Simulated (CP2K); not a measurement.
# PBE/TZV2P-MOLOPT-PBE-GTH (core potential) run of C3H6O (acetone)

Aim: the energy change on altering one bond length of C3H6O (acetone) at PBE/TZV2P-MOLOPT-PBE-GTH (core potential), from 2 runs. 

The calculation is run with CP2K 2026.2.

**Measured values to compare with.**

NIST CCCBDB quotes, for the gas: dipole moment 2.88 D.

The runs below are set against these values where they give the same quantity.

**1. Starting point**

The species is C3H6O (10 atoms), meant as a singlet with charge 0. SMILES: `CC(C)=O`. Geometry: relaxed at PBE0-D4/def2-TZVP.

Bond lengths: C1–C2 1.506 Å, C2–C3 1.506 Å, C2–O4 1.206 Å, C1–H5 1.093 Å, C1–H6 1.094 Å, C1–H7 1.088 Å, C3–H8 1.094 Å, C3–H9 1.088 Å, C3–H10 1.093 Å. Some angles: C1–C2–C3 116.4°, C1–C2–O4 121.8°, C3–C2–O4 121.8°, C2–C1–H5 110.6°, C2–C1–H6 109.7°, C2–C1–H7 110.1°, C2–C3–H8 109.7°, C2–C3–H9 110.1°, C2–C3–H10 110.6°, H5–C1–H6 106.8°.

**2. A single-point energy at PBE/TZV2P-MOLOPT-PBE-GTH (core potential)**

File molecule.xyz:

```xyz
10

C     -0.763500     0.843700    -0.605500
C      0.498000     0.046700    -0.400600
C      0.525100    -0.866200     0.797100
O      1.435000     0.134800    -1.154100
H     -1.637300     0.186500    -0.611300
H     -0.898500     1.540800     0.227000
H     -0.707800     1.399400    -1.539600
H     -0.233900    -1.646100     0.683600
H      1.506700    -1.325600     0.895800
H      0.276100    -0.314000     1.707400
```

File mol.inp:

```
&GLOBAL
    PROJECT_NAME mol
    RUN_TYPE ENERGY
    PRINT_LEVEL MEDIUM
&END GLOBAL

&FORCE_EVAL
    METHOD QS
    &DFT
        BASIS_SET_FILE_NAME BASIS_MOLOPT_UZH
        POTENTIAL_FILE_NAME POTENTIAL_UZH
        CHARGE 0
        MULTIPLICITY 1
        &QS
            METHOD GPW
            EPS_DEFAULT 1.0E-10
        &END QS
        &MGRID
            CUTOFF 400
            REL_CUTOFF 50
            NGRIDS 4
        &END MGRID
        &POISSON
            PERIODIC NONE
            POISSON_SOLVER MULTIPOLE
        &END POISSON
        &SCF
            SCF_GUESS ATOMIC
            EPS_SCF 1.0E-06
            MAX_SCF 50
            &OT ON
                MINIMIZER DIIS
                PRECONDITIONER FULL_ALL
            &END OT
            &OUTER_SCF
                EPS_SCF 1.0E-06
                MAX_SCF 10
            &END OUTER_SCF
        &END SCF
        &XC
            &XC_FUNCTIONAL PBE
            &END XC_FUNCTIONAL
        &END XC
        &PRINT
            &MOMENTS
                PERIODIC F
                REFERENCE COM
                MAX_MOMENT 1
            &END MOMENTS
            &MO_CUBES
                NLUMO 5
                NHOMO -1
                WRITE_CUBE F
            &END MO_CUBES
            &HIRSHFELD OFF
            &END HIRSHFELD
        &END PRINT
    &END DFT
    &SUBSYS
        &CELL
            ABC [angstrom] 10.1 10.2 10.2
            PERIODIC NONE
        &END CELL
        &TOPOLOGY
            COORD_FILE_NAME molecule.xyz
            COORD_FILE_FORMAT XYZ
            &CENTER_COORDINATES
            &END CENTER_COORDINATES
        &END TOPOLOGY
        &KIND C
            BASIS_SET TZV2P-MOLOPT-PBE-GTH-q4
            POTENTIAL GTH-PBE-q4
        &END KIND
        &KIND O
            BASIS_SET TZV2P-MOLOPT-PBE-GTH-q6
            POTENTIAL GTH-PBE-q6
        &END KIND
        &KIND H
            BASIS_SET TZV2P-MOLOPT-PBE-GTH-q1
            POTENTIAL GTH-PBE-q1
        &END KIND
    &END SUBSYS
&END FORCE_EVAL
```

Launch:

```
OMP_NUM_THREADS=1 cp2k.psmp -i mol.inp > mol.out 2>&1
```

Log:

```text
CP2K| version string:                                       CP2K version 2026.2
 CP2K| Input file name                                                   mol.inp

 GLOBAL| Basis set file name                                    BASIS_MOLOPT_UZH
 GLOBAL| Potential file name                                       POTENTIAL_UZH
 GLOBAL| Coordinate file name                                       molecule.xyz
 GLOBAL| Method name                                                        CP2K
 GLOBAL| Project name                                                        mol
 GLOBAL| Run type                                                         ENERGY
 GLOBAL| FFT library                                                       FFTW3
 GLOBAL| Diagonalization library                                       ScaLAPACK
 GLOBAL| Global print level                                               MEDIUM
 GLOBAL| Total number of message passing processes                             1
 GLOBAL| Number of threads for this process                                    1
 GLOBAL| CPU model name                                                  UNKNOWN

 CELL| Volume [angstrom^3]:                                          1050.804000
 CELL| Vector a [angstrom]:      10.100     0.000     0.000   |a| =    10.100000
 CELL| Vector b [angstrom]:       0.000    10.200     0.000   |b| =    10.200000
 CELL| Vector c [angstrom]:       0.000     0.000    10.200   |c| =    10.200000
 CELL| Angle (b,c), alpha [degree]:                                    90.000000
 CELL| Angle (a,c), beta  [degree]:                                    90.000000
 CELL| Angle (a,b), gamma [degree]:                                    90.000000
 CELL| Numerically orthorhombic:                                             YES
 CELL| Periodicity                                                          NONE

 GENERATE|  Preliminary Number of Bonds generated:                             0
 GENERATE|  Achieved consistency in connectivity generation.

 PW_GRID| Information for grid number                                          1
 PW_GRID| Cutoff [a.u.]                                                     30.6
 PW_GRID| spherical cutoff:                                                   NO
 PW_GRID|   Bounds   1              0      49                Points:          50
 PW_GRID|   Bounds   2              0      49                Points:          50
 PW_GRID|   Bounds   3              0      49                Points:          50
 PW_GRID| Volume element (a.u.^3)  0.5673E-01     Volume (a.u.^3)      7091.1770
 PW_GRID| Grid span                                                    HALFSPACE

 DFT| Spin restricted Kohn-Sham (RKS) calculation                            RKS
 DFT| Multiplicity                                                             1
 DFT| Number of spin states                                                    1
 DFT| Charge                                                                   0
 DFT| Self-interaction correction (SIC)                                       NO
 DFT| Cutoffs: density                                              1.000000E-10
 DFT|          gradient                                             1.000000E-10
 DFT|          tau                                                  1.000000E-10
 DFT|          cutoff_smoothing_range                               0.000000E+00
 DFT| XC density smoothing                                                  NONE
 DFT| XC derivatives                                                          PW

 FUNCTIONAL| PBE:

 QS| Method:                                                                 GPW
 QS| Density plane wave grid type                        NON-SPHERICAL FULLSPACE
 QS| Number of grid levels:                                                    4
 QS| Density cutoff [a.u.]:                                                200.0
 QS| Multi grid cutoff [a.u.]: 1) grid level                               200.0
 QS|                           2) grid level                                66.7
 QS|                           3) grid level                                22.2
 QS|                           4) grid level                                 7.4
 QS| Grid level progression factor:                                          3.0
 QS| Relative density cutoff [a.u.]:                                        25.0
 QS| Interaction thresholds: eps_pgf_orb:                                1.0E-05
 QS|                         eps_filter_matrix:                          0.0E+00
 QS|                         eps_core_charge:                            1.0E-12
 QS|                         eps_rho_gspace:                             1.0E-10
 QS|                         eps_rho_rspace:                             1.0E-10
 QS|                         eps_gvg_rspace:                             1.0E-05
 QS|                         eps_ppl:                                    1.0E-02
 QS|                         eps_ppnl:                                   1.0E-07

 ATOMIC KIND INFORMATION

  1. Atomic kind: C                                     Number of atoms:       3

     Orbital Basis Set                                   TZV2P-MOLOPT-PBE-GTH-q4

       Number of orbital shell sets:                                           1
       Number of orbital shells:                                               9
       Number of primitive Cartesian functions:                                5
[... 141 lines left out ...]
  Step     Update method      Time    Convergence         Total energy    Change
[... 1 line left out ...]
  Decoupling Energy:                                               0.0064075454
[... 1 line left out ...]
  Decoupling Energy:                                               0.0070021223
[... 1 line left out ...]
  Decoupling Energy:                                               0.0001019111
[... 1 line left out ...]
  Decoupling Energy:                                               0.0013610058
[... 1 line left out ...]
  Decoupling Energy:                                               0.0003519890
[... 1 line left out ...]
  Decoupling Energy:                                               0.0005562014
[... 1 line left out ...]
  Decoupling Energy:                                               0.0002322709
[... 1 line left out ...]
  Decoupling Energy:                                               0.0005746330
[... 1 line left out ...]
  Decoupling Energy:                                               0.0003213456
[... 1 line left out ...]
  Decoupling Energy:                                               0.0003191991
[... 1 line left out ...]
  Decoupling Energy:                                               0.0003492449
[... 1 line left out ...]
  Decoupling Energy:                                               0.0003233863
[... 1 line left out ...]
  Decoupling Energy:                                               0.0002916124
[... 1 line left out ...]
  Decoupling Energy:                                               0.0003226301
[... 1 line left out ...]
  Decoupling Energy:                                               0.0003053193
[... 1 line left out ...]
  Decoupling Energy:                                               0.0003185487
[... 1 line left out ...]
  Decoupling Energy:                                               0.0003144617
[... 1 line left out ...]
  Decoupling Energy:                                               0.0003243168
[... 1 line left out ...]
  Decoupling Energy:                                               0.0003221588
[... 1 line left out ...]
  Decoupling Energy:                                               0.0003224220
[... 1 line left out ...]
  Decoupling Energy:                                               0.0003249959
[... 1 line left out ...]
  Decoupling Energy:                                               0.0003257451
[... 1 line left out ...]
  Decoupling Energy:                                               0.0003245657
[... 1 line left out ...]
  Decoupling Energy:                                               0.0003259521
[... 1 line left out ...]
  Decoupling Energy:                                               0.0003256376
[... 1 line left out ...]
  Decoupling Energy:                                               0.0003260414
[... 1 line left out ...]
  Decoupling Energy:                                               0.0003257400
[... 1 line left out ...]
  Decoupling Energy:                                               0.0003258983
[... 1 line left out ...]
  Decoupling Energy:                                               0.0003259827
[... 1 line left out ...]
  Decoupling Energy:                                               0.0003259656
[... 1 line left out ...]
  Decoupling Energy:                                               0.0003258414
[... 1 line left out ...]
  Decoupling Energy:                                               0.0003259965
    32 OT DIIS     0.15E+00    1.4     0.00000925       -36.6592721314 -2.24E-08
  Decoupling Energy:                                               0.0003259024
    33 OT DIIS     0.15E+00    1.4     0.00000701       -36.6592721492 -1.79E-08
  Decoupling Energy:                                               0.0003259571
    34 OT DIIS     0.15E+00    1.4     0.00000600       -36.6592721654 -1.61E-08
  Decoupling Energy:                                               0.0003258832
    35 OT DIIS     0.15E+00    1.4     0.00000521       -36.6592721730 -7.66E-09
  Decoupling Energy:                                               0.0003259073
    36 OT DIIS     0.15E+00    1.4     0.00000404       -36.6592721799 -6.85E-09
  Decoupling Energy:                                               0.0003259091
    37 OT DIIS     0.15E+00    1.4     0.00000341       -36.6592721842 -4.33E-09
  Decoupling Energy:                                               0.0003258922
    38 OT DIIS     0.15E+00    1.4     0.00000314       -36.6592721864 -2.18E-09
  Decoupling Energy:                                               0.0003258639
    39 OT DIIS     0.15E+00    1.4     0.00000238       -36.6592721879 -1.49E-09
  Decoupling Energy:                                               0.0003258950
    40 OT DIIS     0.15E+00    1.4     0.00000187       -36.6592721887 -7.66E-10
  Decoupling Energy:                                               0.0003258681
    41 OT DIIS     0.15E+00    1.4     0.00000137       -36.6592721890 -3.47E-10
  Decoupling Energy:                                               0.0003258786
    42 OT DIIS     0.15E+00    1.4     0.00000104       -36.6592721893 -2.95E-10
  Decoupling Energy:                                               0.0003258648
    43 OT DIIS     0.15E+00    1.4     0.00000096       -36.6592721894 -1.26E-10

  *** SCF run converged in    43 steps ***

  Electronic density on regular grids:        -23.9999999996        0.0000000004
  Core density on regular grids:               23.9999999985       -0.0000000015
  Total charge density on r-space grids:       -0.0000000011
  Total charge density g-space grids:          -0.0000000011

  Overlap energy of the core charge distribution:               0.00000237970045
  Self energy of the core charge distribution:                -89.97463629109615
  Core Hamiltonian energy:                                     27.45472108515853
  Hartree energy:                                              36.75035849607627
  Exchange-correlation energy:                                -10.88971785926409

  Total energy:                                               -36.65927218942499

  outer SCF iter =    1 RMS gradient =   0.96E-06 energy =        -36.6592721894
  outer SCF loop converged in   1 iterations or   43 steps

 !-----------------------------------------------------------------------------!
                     Mulliken Population Analysis

 #  Atom  Element  Kind  Atomic population                           Net charge
       1     C        1          3.923245                              0.076755
       2     C        1          3.210398                              0.789602
       3     C        1          3.923653                              0.076347
[... 6 lines of this table left out ...]
      10     H        3          1.053915                             -0.053915
 # Total charge                             24.000000                  0.000000

 !-----------------------------------------------------------------------------!

 ELECTRIC/MAGNETIC MOMENTS
  Reference Point [Bohr]             10.45941113      9.81151344      8.84128203
  Charges
    Electronic=    -24.00000000    Core=    24.00000000    Total=     0.00000000
  Dipoles are based on the traditional operator.
  Dipole moment [Debye]
    X= -0.2311265E+01 Y= -0.2158212E+00 Z=  0.1858576E+01  Total=      2.9736899

  Eigenvalues of the occupied subspace spin            1
 ---------------------------------------------
      -0.96095285     -0.70324775     -0.64635465     -0.47828131
      -0.41867877     -0.41495695     -0.40324351     -0.36131814
      -0.35037227     -0.33710050     -0.31531059     -0.20452620
 Fermi Energy [eV] :   -5.565441

  Using OT eigensolver for additional unoccupied orbitals spin            1
  Lowest Eigenvalues of the unoccupied subspace spin            1
 -----------------------------------------------------
 WARNING : did not converge in ot_eigensolver
 number of iterations          299  exceeded maximum
 current gradient / target gradient   9.4615418563112597E-004  /    1.0000000000000001E-005
      -0.05343371      0.03502642      0.08666479      0.08973329
       0.09255933

 HOMO - LUMO gap [eV] :    4.111436

 ENERGY| Total FORCE_EVAL ( QS ) energy [hartree]            -36.659272189424989

 MEMORY| Estimated peak process memory [MiB]                                 822

 -------------------------------------------------------------------------------
 ----                             MULTIGRID INFO                            ----
 -------------------------------------------------------------------------------
 count for grid        1:          31747          cutoff [a.u.]          200.00
 count for grid        2:          15978          cutoff [a.u.]           66.67
 count for grid        3:           8436          cutoff [a.u.]           22.22
 count for grid        4:           3135          cutoff [a.u.]            7.41
 total gridlevel count  :          59296

 -------------------------------------------------------------------------------
 -                                                                             -
 -                                T I M I N G                                  -
 -                                                                             -
 -------------------------------------------------------------------------------
 SUBROUTINE                       CALLS  ASD         SELF TIME        TOTAL TIME
                                MAXIMUM       AVERAGE  MAXIMUM  AVERAGE  MAXIMUM
 CP2K                                 1  1.0    0.072    0.072   62.755   62.755
 qs_energies                          1  2.0    0.000    0.000   62.260   62.260
 scf_env_do_scf                       1  3.0    0.000    0.000   60.293   60.293
 scf_env_do_scf_inner_loop           43  4.0    0.004    0.004   59.011   59.011
 qs_ks_update_qs_env                 44  5.0    0.000    0.000   50.256   50.256
 rebuild_ks_matrix                   43  6.0    0.000    0.000   50.251   50.251
 qs_ks_build_kohn_sham_matrix        43  7.0    0.006    0.006   50.251   50.251
 qs_vxc_create                       43  8.0    0.001    0.001   37.237   37.237
 xc_vxc_pw_create                    43  9.0    0.416    0.416   37.236   37.236
 fft_wrap_pw1pw2                    737 10.3    0.014    0.014   31.834   31.834
 fft_wrap_pw1pw2_200                476 11.8    0.158    0.158   30.758   30.758
 xc_rho_set_and_dset_create          43 10.0    0.269    0.269   22.410   22.410
 xc_pw_derive                       258 11.0    0.003    0.003   18.674   18.674
 fft3d_s                            738 12.3   17.962   17.962   17.972   17.972
 xc_functional_eval                  43 11.0    0.000    0.000   15.292   15.292
 -------------------------------------------------------------------------------

 -------------------------------------------------------------------------------
```

It took 63 s on 1 thread of Arm Neoverse V1, shared host; peak memory 0.8 GiB.

(Part 1 of 2 ends here.)
